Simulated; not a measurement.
With PBE in a plane-wave PAW code, AlCo in the CsCl type structure (Pm-3m) relaxes to a = 2.852 Å. Its formation energy from the elements is -0.59 eV/atom, with no fitted shifts.

Electronic character: metallic (no gap). The magnetic state found is non-magnetic (starting moments vanished).

An equation-of-state fit gives a bulk modulus of 1790 kbar.

Measured, for comparison: a (Å) 2.861 [room temperature; as given in arXiv:1910.09660] against 2.852; B₀ (GPa) 162 [room temperature; as given in arXiv:1910.09660] against 179; ΔH_f (eV/atom) -0.54 [room temperature; 298 K; as given in Amanda Wang, Ryan Kingsbury, Matthew McDermott et al., Scientific Reports (2021), doi:10.1038/s41598-021-94550-5] against -0.59. The calculation is for a static lattice.

The PBE relaxation kept the symmetry of its start. The workflow began spin-polarised and lost its moments. The references are the lowest solids computed at this level, not always the standard phases.

Potentials: the later of the program's two PAW sets.
